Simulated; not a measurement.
**BFH₄Si: a short trajectory**

Aim: follow BFH₄Si for 20 steps with a Nosé-Hoover thermostat (1000 K) and see how far bonds stretch and how energy moves between motion and potential.

Method: PBE/def2-SVP with D3(BJ) with three-body dispersion; program: unnamed code, Gaussian basis.

## 1. Structure used throughout

An earlier PBE0-D4 in a triple-zeta def2 set relaxation fixed the geometry.

SMILES `B[SiH2]F`, 7 atoms, charge 0, spin multiplicity 1.

Atoms are counted from 1 here; the program's logs count them from 0.

Bond lengths: B1–Si2 2.000 Å, B1–H4 1.194 Å, B1–H5 1.197 Å, Si2–F3 1.607 Å, Si2–H6 1.490 Å, Si2–H7 1.490 Å. Angles: Si2–B1–H4 124.1°, Si2–B1–H5 118.1°, H4–B1–H5 117.8°, B1–Si2–F3 113.6°, B1–Si2–H6 110.0°, B1–Si2–H7 109.9°, F3–Si2–H6 107.3°, F3–Si2–H7 107.3°, H6–Si2–H7 108.5°.

Coordinates:

```xyz
7

B    -0.9459    0.2556   -0.6904
Si    0.6392   -0.1871    0.4459
F     0.7880   -1.7555    0.7607
H    -1.7176   -0.5542   -1.1083
H    -1.1348    1.4037   -0.9714
H     0.5422    0.5204    1.7536
H     1.8901    0.2492   -0.2361
```

## 2. Dynamics

in.yaml reads:

```yaml
crystal:
  periodic: [false, false, false]
  atoms:
    - {symbol: B, position_ang: [-0.945934, 0.255563, -0.690372]}
    - {symbol: Si, position_ang: [0.639184, -0.187090, 0.445913]}
    - {symbol: F, position_ang: [0.788016, -1.755477, 0.760733]}
    - {symbol: H, position_ang: [-1.717605, -0.554227, -1.108295]}
    - {symbol: H, position_ang: [-1.134765, 1.403732, -0.971403]}
    - {symbol: H, position_ang: [0.542185, 0.520404, 1.753641]}
    - {symbol: H, position_ang: [1.890119, 0.249196, -0.236117]}
basis:
  gaussian: {orbitals: def2-SVP}
hamiltonian: {xc: {name: PBE}, dispersion: d3bjatm}
md: {timestep: 0.5 fs, n_steps: 20, ensemble: nvt_nose_hoover, temperature: 1000, initial_velocities: maxwell_boltzmann, seed: 545}
```

Launch:

```
> dft run in.yaml --threads 2 --pin off --events-out ev --progress --plain --max-ram 4352MiB
```

The program printed:

```text
Functional definition: PBE
  name "PBE"
  cite "Perdew, Burke & Ernzerhof, Phys. Rev. Lett. 77, 3865 (1996) doi:10.1103/PhysRevLett.77.3865"
  parent pbe
  parameter kappa = 0.804
  parameter beta = 0.06672455060314922
  exchange = pbe_x(kappa = kappa, mu = beta*pi^2/3)
  correlation = pbe_c(beta = beta)
730 factors; their error is unknown
mean field evaluation 1: about -11320.2774 eV, gradient 3.2e1 eV
mean field evaluation 2: about -11317.6035 eV, gradient 5.6e1 eV
mean field evaluation 4: about -11322.5971 eV, gradient 1.9e0 eV
mean field evaluation 8: about -11322.5632 eV, gradient 3.1e-2 eV
mean field -11322.56320075 eV, -416.0965229184 hartree, gradient 2.4e-5 eV, S^2 0.000000; 0 other end points of the search recorded, 0 dependent functions left out
the calculation of the forces begins
reference -11322.56323336 eV, -416.0965241169 hartree; 16, 16 occupied and 50, 50 virtual orbitals, 730 factors
md step     0: t =     0.00 fs  T =  1000.0 K  F+E_penalty+E_count = -11322.66172882 eV  E_kin = 0.646300 eV  conserved = -11322.01542883 eV  (23 SCF iters)
these checks for a lower state are left out or cut short: starts, cluster_reference, orbital_swaps, neighbouring_geometries, increment
730 factors; their error is unknown
mean field evaluation 16: about -11322.5870 eV, gradient 4.2e-3 eV
mean field -11322.54089813 eV, -416.0957033126 hartree, gradient 9.0e-6 eV, S^2 0.000000; 0 other end points of the search recorded, 0 dependent functions left out
the calculation of the forces begins
reference -11322.54093071 eV, -416.0957045096 hartree; 16, 16 occupied and 50, 50 virtual orbitals, 730 factors
md step     1: t =     0.50 fs  T =   966.3 K  F+E_penalty+E_count = -11322.63943906 eV  E_kin = 0.624537 eV  conserved = -11322.01490229 eV  (27 SCF iters, 3 dispersion substeps)
these checks for a lower state are left out or cut short: starts, cluster_reference, orbital_swaps, neighbouring_geometries, increment
730 factors; their error is unknown
mean field -11322.48214359 eV, -416.0935441228 hartree, gradient 9.0e-6 eV, S^2 0.000000; 0 other end points of the search recorded, 0 dependent functions left out
the calculation of the forces begins
reference -11322.48217610 eV, -416.0935453176 hartree; 16, 16 occupied and 50, 50 virtual orbitals, 730 factors
md step     2: t =     1.00 fs  T =   877.1 K  F+E_penalty+E_count = -11322.58073533 eV  E_kin = 0.566863 eV  conserved = -11322.01387423 eV  (27 SCF iters, 3 dispersion substeps)
these checks for a lower state are left out or cut short: starts, cluster_reference, orbital_swaps, neighbouring_geometries, increment
730 factors; their error is unknown
mean field evaluation 32: about -11322.4023 eV, gradient 1.8e-5 eV
mean field -11322.40229280 eV, -416.0906096605 hartree, gradient 8.9e-6 eV, S^2 0.000000; 0 other end points of the search recorded, 0 dependent functions left out
the calculation of the forces begins
reference -11322.40232524 eV, -416.0906108527 hartree; 16, 16 occupied and 50, 50 virtual orbitals, 730 factors
md step     3: t =     1.50 fs  T =   755.6 K  F+E_penalty+E_count = -11322.50098817 eV  E_kin = 0.488335 eV  conserved = -11322.01265875 eV  (27 SCF iters, 3 dispersion substeps)
these checks for a lower state are left out or cut short: starts, cluster_reference, orbital_swaps, neighbouring_geometries, increment
730 factors; their error is unknown
mean field -11322.31982486 eV, -416.0875790197 hartree, gradient 9.0e-6 eV, S^2 0.000000; 0 other end points of the search recorded, 0 dependent functions left out
the calculation of the forces begins
reference -11322.31985724 eV, -416.0875802096 hartree; 16, 16 occupied and 50, 50 virtual orbitals, 730 factors
md step     4: t =     2.00 fs  T =   629.9 K  F+E_penalty+E_count = -11322.41868816 eV  E_kin = 0.407116 eV  conserved = -11322.01158747 eV  (27 SCF iters, 3 dispersion substeps)
these checks for a lower state are left out or cut short: starts, cluster_reference, orbital_swaps, neighbouring_geometries, increment
730 factors; their error is unknown
mean field -11322.25120453 eV, -416.0850572690 hartree, gradient 9.1e-6 eV, S^2 0.000000; 0 other end points of the search recorded, 0 dependent functions left out
the calculation of the forces begins
reference -11322.25123687 eV, -416.0850584574 hartree; 16, 16 occupied and 50, 50 virtual orbitals, 730 factors
md step     5: t =     2.50 fs  T =   525.1 K  F+E_penalty+E_count = -11322.35028986 eV  E_kin = 0.339402 eV  conserved = -11322.01091740 eV  (27 SCF iters, 3 dispersion substeps)
these checks for a lower state are left out or cut short: starts, cluster_reference, orbital_swaps, neighbouring_geometries, increment
730 factors; their error is unknown
mean field -11322.20688692 eV, -416.0834286268 hartree, gradient 9.3e-6 eV, S^2 0.000000; 0 other end points of the search recorded, 0 dependent functions left out
the calculation of the forces begins
reference -11322.20691923 eV, -416.0834298143 hartree; 16, 16 occupied and 50, 50 virtual orbitals, 730 factors
md step     6: t =     3.00 fs  T =   457.2 K  F+E_penalty+E_count = -11322.30619943 eV  E_kin = 0.295500 eV  conserved = -11322.01074881 eV  (28 SCF iters, 3 dispersion substeps)
these checks for a lower state are left out or cut short: starts, cluster_reference, orbital_swaps, neighbouring_geometries, increment
730 factors; their error is unknown
mean field -11322.18968090 eV, -416.0827963171 hartree, gradient 9.5e-6 eV, S^2 0.000000; 0 other end points of the search recorded, 0 dependent functions left out
the calculation of the forces begins
reference -11322.18971321 eV, -416.0827975045 hartree; 16, 16 occupied and 50, 50 virtual orbitals, 730 factors
md step     7: t =     3.50 fs  T =   430.5 K  F+E_penalty+E_count = -11322.28914513 eV  E_kin = 0.278213 eV  conserved = -11322.01100716 eV  (28 SCF iters, 3 dispersion substeps)
these checks for a lower state are left out or cut short: starts, cluster_reference, orbital_swaps, neighbouring_geometries, increment
730 factors; their error is unknown
mean field evaluation 64: about -11322.2415 eV, gradient 6.9e-1 eV
mean field -11322.19573650 eV, -416.0830188566 hartree, gradient 9.7e-6 eV, S^2 0.000000; 0 other end points of the search recorded, 0 dependent functions left out
the calculation of the forces begins
reference -11322.19576882 eV, -416.0830200443 hartree; 16, 16 occupied and 50, 50 virtual orbitals, 730 factors
md step     8: t =     4.00 fs  T =   439.1 K  F+E_penalty+E_count = -11322.29520256 eV  E_kin = 0.283803 eV  conserved = -11322.01150782 eV  (28 SCF iters, 3 dispersion substeps)
these checks for a lower state are left out or cut short: starts, cluster_reference, orbital_swaps, neighbouring_geometries, increment
730 factors; their error is unknown
mean field -11322.21724520 eV, -416.0838092864 hartree, gradient 9.9e-6 eV, S^2 0.000000; 0 other end points of the search recorded, 0 dependent functions left out
the calculation of the forces begins
reference -11322.21727754 eV, -416.0838104749 hartree; 16, 16 occupied and 50, 50 virtual orbitals, 730 factors
md step     9: t =     4.50 fs  T =   471.4 K  F+E_penalty+E_count = -11322.31653736 eV  E_kin = 0.304634 eV  conserved = -11322.01205425 eV  (27 SCF iters, 3 dispersion substeps)
these checks for a lower state are left out or cut short: starts, cluster_reference, orbital_swaps, neighbouring_geometries, increment
730 factors; their error is unknown
mean field -11322.24540421 eV, -416.0848441112 hartree, gradient 1.0e-5 eV, S^2 0.000000; 0 other end points of the search recorded, 0 dependent functions left out
the calculation of the forces begins
reference -11322.24543658 eV, -416.0848453007 hartree; 16, 16 occupied and 50, 50 virtual orbitals, 730 factors
md step    10: t =     5.00 fs  T =   513.8 K  F+E_penalty+E_count = -11322.34438513 eV  E_kin = 0.332074 eV  conserved = -11322.01251716 eV  (27 SCF iters, 3 dispersion substeps)
these checks for a lower state are left out or cut short: starts, cluster_reference, orbital_swaps, neighbouring_geometries, increment
730 factors; their error is unknown
mean field -11322.27248910 eV, -416.0858394626 hartree, gradient 1.0e-5 eV, S^2 0.000000; 0 other end points of the search recorded, 0 dependent functions left out
the calculation of the forces begins
reference -11322.27252150 eV, -416.0858406533 hartree; 16, 16 occupied and 50, 50 virtual orbitals, 730 factors
md step    11: t =     5.50 fs  T =   554.7 K  F+E_penalty+E_count = -11322.37110464 eV  E_kin = 0.358525 eV  conserved = -11322.01285406 eV  (27 SCF iters, 3 dispersion substeps)
these checks for a lower state are left out or cut short: starts, cluster_reference, orbital_swaps, neighbouring_geometries, increment
730 factors; their error is unknown
mean field evaluation 96: about -11322.2927 eV, gradient 2.5e-4 eV
mean field -11322.29265589 eV, -416.0865805783 hartree, gradient 1.0e-5 eV, S^2 0.000000; 0 other end points of the search recorded, 0 dependent functions left out
the calculation of the forces begins
reference -11322.29268833 eV, -416.0865817704 hartree; 16, 16 occupied and 50, 50 virtual orbitals, 730 factors
md step    12: t =     6.00 fs  T =   585.2 K  F+E_penalty+E_count = -11322.39094096 eV  E_kin = 0.378206 eV  conserved = -11322.01308983 eV  (27 SCF iters, 3 dispersion substeps)
these checks for a lower state are left out or cut short: starts, cluster_reference, orbital_swaps, neighbouring_geometries, increment
730 factors; their error is unknown
mean field -11322.30174394 eV, -416.0869145580 hartree, gradient 1.0e-5 eV, S^2 0.000000; 0 other end points of the search recorded, 0 dependent functions left out
the calculation of the forces begins
reference -11322.30177642 eV, -416.0869157515 hartree; 16, 16 occupied and 50, 50 virtual orbitals, 730 factors
md step    13: t =     6.50 fs  T =   598.7 K  F+E_penalty+E_count = -11322.39979453 eV  E_kin = 0.386969 eV  conserved = -11322.01327221 eV  (27 SCF iters, 3 dispersion substeps)
these checks for a lower state are left out or cut short: starts, cluster_reference, orbital_swaps, neighbouring_geometries, increment
730 factors; their error is unknown
mean field -11322.29672203 eV, -416.0867300064 hartree, gradient 1.0e-5 eV, S^2 0.000000; 0 other end points of the search recorded, 0 dependent functions left out
the calculation of the forces begins
reference -11322.29675455 eV, -416.0867312014 hartree; 16, 16 occupied and 50, 50 virtual orbitals, 730 factors
md step    14: t =     7.00 fs  T =   590.7 K  F+E_penalty+E_count = -11322.39465510 eV  E_kin = 0.381780 eV  conserved = -11322.01342138 eV  (27 SCF iters, 3 dispersion substeps)
these checks for a lower state are left out or cut short: starts, cluster_reference, orbital_swaps, neighbouring_geometries, increment
730 factors; their error is unknown
mean field -11322.27548720 eV, -416.0859496408 hartree, gradient 1.1e-5 eV, S^2 0.000000; 0 other end points of the search recorded, 0 dependent functions left out
the calculation of the forces begins
reference -11322.27551976 eV, -416.0859508374 hartree; 16, 16 occupied and 50, 50 virtual orbitals, 730 factors
md step    15: t =     7.50 fs  T =   557.9 K  F+E_penalty+E_count = -11322.37340609 eV  E_kin = 0.360558 eV  conserved = -11322.01349870 eV  (27 SCF iters, 3 dispersion substeps)
these checks for a lower state are left out or cut short: starts, cluster_reference, orbital_swaps, neighbouring_geometries, increment
730 factors; their error is unknown
mean field -11322.23751568 eV, -416.0845542130 hartree, gradient 1.1e-5 eV, S^2 0.000000; 0 other end points of the search recorded, 0 dependent functions left out
the calculation of the forces begins
reference -11322.23754827 eV, -416.0845554108 hartree; 16, 16 occupied and 50, 50 virtual orbitals, 730 factors
md step    16: t =     8.00 fs  T =   499.5 K  F+E_penalty+E_count = -11322.33548665 eV  E_kin = 0.322843 eV  conserved = -11322.01339741 eV  (27 SCF iters, 3 dispersion substeps)
these checks for a lower state are left out or cut short: starts, cluster_reference, orbital_swaps, neighbouring_geometries, increment
730 factors; their error is unknown
mean field evaluation 128: about -11322.2346 eV, gradient 3.6e-3 eV
mean field -11322.18544651 eV, -416.0826407065 hartree, gradient 1.1e-5 eV, S^2 0.000000; 0 other end points of the search recorded, 0 dependent functions left out
the calculation of the forces begins
reference -11322.18547914 eV, -416.0826419054 hartree; 16, 16 occupied and 50, 50 virtual orbitals, 730 factors
730 factors; their error is unknown
mean field -11322.18544651 eV, -416.0826407065 hartree, gradient 1.1e-5 eV, S^2 0.000000; 1 other end points of the search recorded, 0 dependent functions left out
the calculation of the forces begins
reference -11322.18547914 eV, -416.0826419054 hartree; 16, 16 occupied and 50, 50 virtual orbitals, 730 factors
md step    17: t =     8.50 fs  T =   419.9 K  F+E_penalty+E_count = -11322.28348775 eV  E_kin = 0.271358 eV  conserved = -11322.01298149 eV  (25 SCF iters, 3 dispersion substeps)
these checks for a lower state are left out or cut short: starts, cluster_reference, orbital_swaps, neighbouring_geometries, increment
730 factors; their error is unknown
mean field -11322.12692056 eV, -416.0804899173 hartree, gradient 1.1e-5 eV, S^2 0.000000; 0 other end points of the search recorded, 0 dependent functions left out
the calculation of the forces begins
reference -11322.12695321 eV, -416.0804911171 hartree; 16, 16 occupied and 50, 50 virtual orbitals, 730 factors
md step    18: t =     9.00 fs  T =   330.7 K  F+E_penalty+E_count = -11322.22500557 eV  E_kin = 0.213747 eV  conserved = -11322.01219637 eV  (29 SCF iters, 3 dispersion substeps)
these checks for a lower state are left out or cut short: starts, cluster_reference, orbital_swaps, neighbouring_geometries, increment
730 factors; their error is unknown
mean field evaluation 160: about -11322.0750 eV, gradient 9.9e-2 eV
mean field -11322.07505016 eV, -416.0785837154 hartree, gradient 1.2e-5 eV, S^2 0.000000; 0 other end points of the search recorded, 0 dependent functions left out
the calculation of the forces begins
reference -11322.07508282 eV, -416.0785849157 hartree; 16, 16 occupied and 50, 50 virtual orbitals, 730 factors
md step    19: t =     9.50 fs  T =   252.1 K  F+E_penalty+E_count = -11322.17312440 eV  E_kin = 0.162934 eV  conserved = -11322.01120216 eV  (28 SCF iters, 3 dispersion substeps)
these checks for a lower state are left out or cut short: starts, cluster_reference, orbital_swaps, neighbouring_geometries, increment
730 factors; their error is unknown
mean field -11322.04566883 eV, -416.0775039713 hartree, gradient 1.2e-5 eV, S^2 0.000000; 0 other end points of the search recorded, 0 dependent functions left out
the calculation of the forces begins
reference -11322.04570149 eV, -416.0775051715 hartree; 16, 16 occupied and 50, 50 virtual orbitals, 730 factors
730 factors; their error is unknown
mean field -11322.04566883 eV, -416.0775039713 hartree, gradient 1.2e-5 eV, S^2 0.000000; 1 other end points of the search recorded, 0 dependent functions left out
the calculation of the forces begins
reference -11322.04570149 eV, -416.0775051715 hartree; 16, 16 occupied and 50, 50 virtual orbitals, 730 factors
md step    20: t =    10.00 fs  T =   207.9 K  F+E_penalty+E_count = -11322.14367105 eV  E_kin = 0.134341 eV  conserved = -11322.01040513 eV  (25 SCF iters, 3 dispersion substeps)
Total energy: -11322.14370371 eV, -416.0811066867 hartree
Atom 0 at    -0.996440     0.250172    -0.756620 Å, force     2.904887     3.637600     2.525968 eV/Å
Atom 1 at     0.635618    -0.173247     0.442499 Å, force     1.263118     0.029074    -0.251439 eV/Å
Atom 2 at     0.801031    -1.789729     0.784980 Å, force     0.018870     0.254231    -0.261887 eV/Å
Atom 3 at    -1.755121    -0.475568    -1.111408 Å, force    -2.064985    -1.830499    -1.325683 eV/Å
Atom 4 at    -1.055757     1.553271    -0.745026 Å, force    -0.266862    -1.551912    -0.509741 eV/Å
Atom 5 at     0.755198     0.466807     1.835348 Å, force    -0.515484     0.062139    -0.441309 eV/Å
Atom 6 at     2.031301     0.392290    -0.192517 Å, force    -1.339544    -0.600633     0.264092 eV/Å
Dipole moment:    -0.205999     0.250780    -0.170834 e Å
```

It took 11 s on 2 threads of Intel Xeon Platinum 8488C, shared host.

## 3. The trajectory

Step by step, with energies from the first frame:

```tsv
time (fs)	T (K)	potential (meV)	conserved (meV)	B1–H4 (Å)
0.0	1000	0.0	0.00	1.194
0.5	966	22.3	0.53	1.225
1.0	877	81.0	1.55	1.256
1.5	756	160.7	2.77	1.285
2.0	630	243.0	3.84	1.309
2.5	525	311.4	4.51	1.329
3.0	457	355.5	4.68	1.344
3.5	430	372.6	4.42	1.353
4.0	439	366.5	3.92	1.356
4.5	471	345.2	3.37	1.353
5.0	514	317.3	2.91	1.344
5.5	555	290.6	2.57	1.329
6.0	585	270.8	2.34	1.309
6.5	599	261.9	2.16	1.284
7.0	591	267.1	2.01	1.257
7.5	558	288.3	1.93	1.227
8.0	500	326.2	2.03	1.196
8.5	420	378.2	2.45	1.167
9.0	331	436.7	3.23	1.141
9.5	252	488.6	4.23	1.121
10.0	208	518.1	5.02	1.108
```

Positions (Å) and forces (eV/Å) at 10.0 fs:

```xyz
7

B    -0.996    0.250   -0.757    2.905    3.638    2.526
Si    0.636   -0.173    0.442    1.263    0.029   -0.251
F     0.801   -1.790    0.785    0.019    0.254   -0.262
H    -1.755   -0.476   -1.111   -2.065   -1.830   -1.326
H    -1.056    1.553   -0.745   -0.267   -1.552   -0.510
H     0.755    0.467    1.835   -0.515    0.062   -0.441
H     2.031    0.392   -0.193   -1.340   -0.601    0.264
```

## 4. Results

```
                              quantity                          value
                                length             20 steps of 0.5 fs
     temperature, first and last frame                    1000, 208 K
              temperature, second half  mean 465 K, from 208 to 599 K
                swing of the potential                        518 meV
largest change of the conserved energy                       5.02 meV
                        range of B1–H4               1.108 to 1.356 Å
```

In words: The temperature starts at 1000 K and ranges from 208 to 1000 K; in so small a system it swings widely. The conserved energy moves by 5.02 meV, 1.0 % of the potential's swing, so the step is short enough for this stretch. B1–H4 swings most, by 0.25 Å; no bond breaks. A run of 10 fs gives no averages.
